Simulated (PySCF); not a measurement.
**pyridazine (C₄H₄N₂): electronic excitations**

Wanted: the electronic excitations of pyridazine (C₄H₄N₂) (`c1ccnnc1`), by calculation.

The runs use PySCF 2.14.0, with density-fitted response routines of our own; the level of theory stands in each step. All values are computed, except where a source is named. Atoms count from 0, in the outputs and in this text.

## (1) The molecule as given

10 atoms, charge 0, multiplicity 1; geometry from: GFN2-xTB.

Bonds of the start (Å): C0–C1 1.38, C1–C2 1.39, C2–N3 1.32, N3–N4 1.30, N4–C5 1.32, C5–C0 1.39, C0–H6 1.08, C1–H7 1.08, C2–H8 1.08, C5–H9 1.08.

## (2) Ultraviolet spectrum: PBE0/def2-SVPD

What the job is given:

```
{"job": {"kind": "uv", "xc": "PBE0", "basis": "def2-SVPD", "nstates": 8, "ntriplets": 3}, "charge": 0, "multiplicity": 1}
C      0.673002     0.823650     0.060813
C     -0.707295     0.794002     0.044855
C     -1.306454    -0.461600    -0.048636
N     -0.613215    -1.580972    -0.119661
N      0.684917    -1.553230    -0.102204
C      1.327566    -0.405187    -0.015132
H      1.225393     1.748942     0.129116
H     -1.300345     1.694582     0.102153
H     -2.380914    -0.579200    -0.067920
H      2.406229    -0.476332    -0.005913
```

Level: TDDFT PBE0/def2-SVPD, vertical, gas phase, core orbitals frozen in the response.

Predict these results of the whole session: lowest singlet (PBE0/def2-SVPD); brightest single state of those computed; lowest triplet.

**Answer**, as computed:

| quantity | value |
| --- | --- |
| lowest singlet (PBE0/def2-SVPD) | 3.42 eV (363 nm), f = 0.004 |
| brightest single state of those computed | state 4, 5.88 eV, f = 0.022 |
| lowest triplet | 2.63 eV |

What this shows: The lowest computed singlet (3.42 eV, vertical) stands against 3.36 eV for the lowest singlet in the measured list; the two are paired by order alone, not by symmetry. The lowest computed triplet (2.63 eV, vertical) stands against 3.06 eV for the lowest triplet in the measured list; the two are paired by order alone, not by symmetry. The first singlet state (HOMO→LUMO 0.99) lies at 3.42 eV and is weak; of the 8 states computed, the strongest absorption comes from state 4 at 5.88 eV. The lowest triplet lies 0.79 eV below the lowest singlet (triplets in Tamm-Dancoff, singlets in full TDDFT).

**Sources of the measured values.**

Loos, Lipparini, Boggio-Pasqua, Scemama, Jacquemin (2019), arXiv:1912.04173, literature columns reports, for the gas: excitation to 3B 1(n->pi*) 3.06 eV; excitation to 1B 1(n->pi*, first) 3.36 eV; excitation to 3A 2(n->pi*) 3.55 eV; excitation to 1A 2(n->pi*, first) 4.02 eV; excitation to 3B 2(pi->pi*) 4.33 eV; excitation to 3A 1(pi->pi*) 4.68 eV; excitation to 1A 1(pi->pi*) 5.01 eV; excitation to 1A 2(n->pi*, second) 5.61 eV.

Run time: the TDDFT PBE0/def2-SVPD run behind this (10 atoms in its input) took 14 s (wall time) on one thread (processor not recorded).
